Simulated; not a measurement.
**SiH3+ (singlet): correlated methods under varied settings at scale of all distances = 2.360**

Aim: run SiH3+ (singlet) at one geometry under a spread of methods and options, and see what each costs and gives.

Program: an electronic-structure code, Gaussian basis. Level of theory: the settings change from run to run. These are calculated values, not measurements.

8 further runs of the same task are left out: 2 for a known fault of the program, 6 that didn't finish.

**1. What is computed**

The geometry derives from a PBE0/def2-TZVP stationary point (not a proven minimum). All distances are scaled together.

4 atoms, charge 1, spin multiplicity 1.

Atoms are counted from 1 here; the program's logs count them from 0.

No contacts short enough for the rule that draws bonds.

**2. CISD/cc-pVDZ**

in.yaml reads:

```yaml
crystal:
  periodic: [false, false, false]
  atoms:
    - {symbol: Si, position_ang: [0.000000, 0.000000, 0.000000]}
    - {symbol: H, position_ang: [3.473785, 0.033576, -0.000227]}
    - {symbol: H, position_ang: [-1.765971, 2.991590, -0.006856]}
    - {symbol: H, position_ang: [-1.707815, -3.025166, 0.007082]}
basis:
  gaussian: {orbitals: cc-pVDZ}
total_charge: 1
correlation: {active_space: {ras: {orbitals: [3, 0, 25], electrons: 6, max_holes: 2, max_particles: 2}, fixed_orbitals: true}}
scf: {lower_state_search: off}
```

Command:

```
$ dft run in.yaml --threads 1 --pin off --events-out ev --progress --plain --max-ram 2393MiB
```

Standard output:

```text
Functional definition: HF
  name "HF"
  cite "Fock, Z. Phys. 61, 126 (1930) doi:10.1007/BF01340294"
  parent pbe
  exchange = exact_x
  correlation = 0
these checks for a lower state are left out or cut short: stability, starts, cluster_reference, orbital_swaps, neighbouring_geometries, increment
320 factors; integrals over basis functions are off by at most 2.2e-4 eV
mean field evaluation 1: about -7883.9680 eV, gradient 8.5e0 eV
mean field evaluation 2: about -7883.9666 eV, gradient 8.5e0 eV
mean field evaluation 4: about -7884.8096 eV, gradient 9.1e-1 eV
mean field evaluation 8: about -7884.8174 eV, gradient 5.9e-4 eV
mean field -7884.81743338 eV, -289.7616961554 hartree, gradient 1.1e-6 eV, S^2 0.000000; 0 other end points of the search recorded, 0 dependent functions left out
reference -7884.81743338 eV, -289.7616961554 hartree; 8, 8 occupied and 25, 25 virtual orbitals, 320 factors
state -7891.21580883 eV, -289.9968321162 hartree
Total energy: -7891.21580883 eV, -289.9968321162 hartree
Checks for a lower state left out: stability, starts, cluster_reference, orbital_swaps, neighbouring_geometries, increment
```

It took 0.51 s on 1 thread of Arm Neoverse V2, shared host.

From the report: 2,272 determinants.

**3. CISD/def2-mTZVP**

in.yaml reads:

```yaml
crystal:
  periodic: [false, false, false]
  atoms:
    - {symbol: Si, position_ang: [0.000000, 0.000000, 0.000000]}
    - {symbol: H, position_ang: [3.473785, 0.033576, -0.000227]}
    - {symbol: H, position_ang: [-1.765971, 2.991590, -0.006856]}
    - {symbol: H, position_ang: [-1.707815, -3.025166, 0.007082]}
basis:
  gaussian: {orbitals: def2-mTZVP}
total_charge: 1
correlation: {active_space: {ras: {orbitals: [3, 0, 23], electrons: 6, max_holes: 2, max_particles: 2}, fixed_orbitals: true}}
scf: {lower_state_search: light}
output: {forces: true}
```

Same command.

Standard output (excerpt; [...] marks lines left out):

```text
Functional definition: HF
  name "HF"
  cite "Fock, Z. Phys. 61, 126 (1930) doi:10.1007/BF01340294"
  parent pbe
[...]
292 factors; integrals over basis functions are off by at most 4.0e-4 eV
[...]
mean field -7884.80262782 eV, -289.7611520611 hartree, gradient 1.4e-6 eV, S^2 0.000000; 6 other end points of the search recorded, 0 dependent functions left out
reference -7884.80262782 eV, -289.7611520611 hartree; 8, 8 occupied and 23, 23 virtual orbitals, 292 factors
state -7891.08318729 eV, -289.9919583645 hartree
[...]
Total energy: -7891.08318729 eV, -289.9919583645 hartree
Atom 0 at     0.000000     0.000000     0.000000 Å, force     0.000003     0.000000    -0.000000 eV/Å
Atom 1 at     3.473785     0.033576    -0.000227 Å, force    -0.786625    -0.007603     0.000051 eV/Å
Atom 2 at    -1.765971     2.991590    -0.006856 Å, force     0.399896    -0.677431     0.001552 eV/Å
Atom 3 at    -1.707815    -3.025166     0.007082 Å, force     0.386726     0.685034    -0.001604 eV/Å
Dipole moment:     0.000000     0.000000    -0.000000 e Å
```

It took 0.66 s on 1 thread of Arm Neoverse V2, shared host.

From the report: 2,132 determinants.

**4. BCCD/cc-pVDZ**

in.yaml reads:

```yaml
crystal:
  periodic: [false, false, false]
  atoms:
    - {symbol: Si, position_ang: [0.000000, 0.000000, 0.000000]}
    - {symbol: H, position_ang: [3.473785, 0.033576, -0.000227]}
    - {symbol: H, position_ang: [-1.765971, 2.991590, -0.006856]}
    - {symbol: H, position_ang: [-1.707815, -3.025166, 0.007082]}
basis:
  gaussian: {orbitals: cc-pVDZ}
total_charge: 1
magnetization: {spin_polarized: true, initial_magnetization: 0}
hamiltonian: {xc: {name: B3LYP}}
correlation: {method: bccd, electrons: valence, diis_vectors: 1}
scf: {omitted_lower_state_checks: [cluster_reference]}
output: {forces: true}
```

The command is unchanged.

Standard output (excerpt; [...] marks lines left out):

```text
Functional definition: B3LYP
  name "B3LYP"
  cite "Stephens, Devlin, Chabalowski & Frisch, J. Phys. Chem. 98, 11623 (1994) doi:10.1021/j100096a001"
  cite "Becke, Phys. Rev. A 38, 3098 (1988) doi:10.1103/PhysRevA.38.3098"
  cite "Lee, Yang & Parr, Phys. Rev. B 37, 785 (1988) doi:10.1103/PhysRevB.37.785"
  cite "Vosko, Wilk & Nusair, Can. J. Phys. 58, 1200 (1980) doi:10.1139/p80-159"
[...]
320 factors; integrals over basis functions are off by at most 2.2e-4 eV
[...]
mean field -7907.81943467 eV, -290.6070041116 hartree, gradient 1.4e-6 eV, S^2 1.891864; 13 other end points of the search recorded, 0 dependent functions left out
5 core orbitals not correlated: weight in the atoms' cores, before any rotation towards them, 1.000 or more for the frozen orbitals, at most 0.000 for the correlated occupied ones
reference -7892.72009578 eV, -290.0521136422 hartree; 3, 3 occupied and 25, 25 virtual orbitals, 320 factors
second order -1.07550598 eV of doubles, -0.28448561 eV of singles
cycle   1  -1.72768230 eV  change   -3.7e-1 eV  update   6.5e-2
[...]
cycle 187  -1.91283001 eV  change   9.5e-11 eV  update   8.1e-9
[...]
Total energy: -7894.63292580 eV, -290.1224088486 hartree
Atom 0 at     0.000000     0.000000     0.000000 Å, force    -0.030986    -0.000300     0.000002 eV/Å
Atom 1 at     3.473785     0.033576    -0.000227 Å, force    -0.057508    -0.000556     0.000004 eV/Å
Atom 2 at    -1.765971     2.991590    -0.006856 Å, force     0.044933    -0.070535     0.000162 eV/Å
Atom 3 at    -1.707815    -3.025166     0.007082 Å, force     0.043561     0.071391    -0.000167 eV/Å
Dipole moment:     0.013228     0.000128    -0.000001 e Å
Checks for a lower state left out: cluster_reference
```

Wall time 8.5 s (1 thread of Arm Neoverse V2, shared host).

From the report: ⟨S²⟩ of the determinant 1.892 (pure singlet: 0.00); correlation -1.9128 eV; largest double amplitude 0.11. The determinant is far from a pure spin state, so its energy mixes those of several spin states (harmless only where they are near-degenerate, as at dissociation).

**5. BCCD(T) on UHF/cc-pVDZ**

in.yaml: that of step 4 with these lines changed.

```diff
@@ -11,5 +11,3 @@
 magnetization: {spin_polarized: true, initial_magnetization: 0}
-hamiltonian: {xc: {name: B3LYP}}
-correlation: {method: bccd, electrons: valence, diis_vectors: 1}
-scf: {omitted_lower_state_checks: [cluster_reference]}
-output: {forces: true}
+hamiltonian: {pseudopotentials: {relativity: none}}
+correlation: {method: bccd_t, electrons: outside_noble_gas}
```

Same command.

Standard output (excerpt; [...] marks lines left out):

```text
Functional definition: HF
  name "HF"
  cite "Fock, Z. Phys. 61, 126 (1930) doi:10.1007/BF01340294"
  parent pbe
[...]
320 factors; integrals over basis functions are off by at most 2.2e-4 eV
[...]
mean field -7893.19504283 eV, -290.0695676243 hartree, gradient 1.8e-10 eV, S^2 1.984609; 20 other end points of the search recorded, 0 dependent functions left out
determinant -7893.19504283 eV, -290.0695676243 hartree, with singles and doubles -7894.66325471 eV, -290.1235234155 hartree
determinant -7893.19200574 eV, -290.0694560134 hartree, with singles and doubles -7894.65459963 eV, -290.1232053475 hartree
determinant -7893.12164196 eV, -290.0668701922 hartree, with singles and doubles -7894.58784419 eV, -290.1207521303 hartree
determinant -7893.19504283 eV, -290.0695676243 hartree, with singles and doubles -7894.67297832 eV, -290.1238807517 hartree
determinant -7893.19200574 eV, -290.0694560134 hartree, with singles and doubles -7894.65504844 eV, -290.1232218409 hartree
determinant -7893.12164196 eV, -290.0668701922 hartree, with singles and doubles -7894.59158824 eV, -290.1208897216 hartree
5 core orbitals not correlated: weight in the atoms' cores, before any rotation towards them, 1.000 or more for the frozen orbitals, at most 0.000 for the correlated occupied ones
reference -7893.19504283 eV, -290.0695676243 hartree; 3, 3 occupied and 25, 25 virtual orbitals, 320 factors
second order -0.96634753 eV of doubles, -0.00000000 eV of singles
cycle   1  -1.47693999 eV  change    1.0e-3 eV  update   1.9e-3
[...]
cycle  11  -1.47602579 eV  change    9.5e-8 eV  update   6.4e-6
perturbative correction -0.02409110 eV, -0.0008853318 hartree
Total energy: -7894.69515972 eV, -290.1246959032 hartree
```

Run time: 2.6 s. Hardware: 1 thread of Arm Neoverse V2, shared host.

From the report: ⟨S²⟩ of the determinant 1.985 (pure singlet: 0.00); correlation -1.5001 eV; largest double amplitude 0.11. The determinant is far from a pure spin state, so its energy mixes those of several spin states (harmless only where they are near-degenerate, as at dissociation).

**6. BCCD(T) on RHF/6-31G**

in.yaml reads:

```yaml
crystal:
  periodic: [false, false, false]
  atoms:
    - {symbol: Si, position_ang: [0.000000, 0.000000, 0.000000]}
    - {symbol: H, position_ang: [3.473785, 0.033576, -0.000227]}
    - {symbol: H, position_ang: [-1.765971, 2.991590, -0.006856]}
    - {symbol: H, position_ang: [-1.707815, -3.025166, 0.007082]}
basis:
  gaussian: {orbitals: 6-31G}
total_charge: 1
magnetization: {spin_polarized: false}
correlation: {method: bccd_t, electrons: outside_noble_gas, diis_vectors: 4}
output: {forces: true}
```

Same command.

Standard output (excerpt; [...] marks lines left out):

```text
Functional definition: HF
  name "HF"
  cite "Fock, Z. Phys. 61, 126 (1930) doi:10.1007/BF01340294"
  parent pbe
[...]
239 factors; integrals over basis functions are off by at most 2.3e-4 eV
[...]
mean field -7884.06514231 eV, -289.7340499686 hartree, gradient 1.7e-6 eV, S^2 0.000000; 8 other end points of the search recorded, 0 dependent functions left out; unrestricted orbitals would lower it
[...]
determinant -7884.06514231 eV, -289.7340499686 hartree, with singles and doubles -7891.06895118 eV, -289.9914351974 hartree
determinant -7882.66323047 eV, -289.6825306588 hartree, with singles and doubles -7891.09906592 eV, -289.9925418935 hartree
determinant -7880.16273426 eV, -289.5906391179 hartree, with singles and doubles -7885.72662259 eV, -289.7951082428 hartree
determinant -7884.06514231 eV, -289.7340499686 hartree, with singles and doubles -7891.52086586 eV, -290.0080427555 hartree
[...]
reference -7882.66323047 eV, -289.6825306588 hartree; 3, 3 occupied and 11, 11 virtual orbitals, 239 factors
second order -10.07413080 eV of doubles, -0.00000000 eV of singles
cycle   1  -4.31754201 eV  change    -1.9e0 eV  update   2.2e-1
[...]
cycle  36  -10.68470928 eV  change    1.4e-6 eV  update   1.2e-7
perturbative correction -0.08059350 eV, -0.0029617565 hartree
WARN: these amplitudes may be one of several solutions (largest doubles amplitude 0.88, level shift 12.14 eV)
[...]
Total energy: -7893.42853325 eV, -290.0781482388 hartree
Atom 0 at     0.000000     0.000000     0.000000 Å, force     0.161537     0.001561    -0.000011 eV/Å
Atom 1 at     3.473785     0.033576    -0.000227 Å, force    -0.213874    -0.002067     0.000014 eV/Å
Atom 2 at    -1.765971     2.991590    -0.006856 Å, force     0.026460    -0.029886     0.000068 eV/Å
Atom 3 at    -1.707815    -3.025166     0.007082 Å, force     0.025877     0.030392    -0.000072 eV/Å
Dipole moment:    -0.032318    -0.000312     0.000002 e Å
```

Wall time 0.96 s (1 thread of Arm Neoverse V2, shared host).

From the report: correlation -10.7653 eV; largest double amplitude 0.88. The report flags that the cluster equations may have other roots.

[end of part 1 of 2]
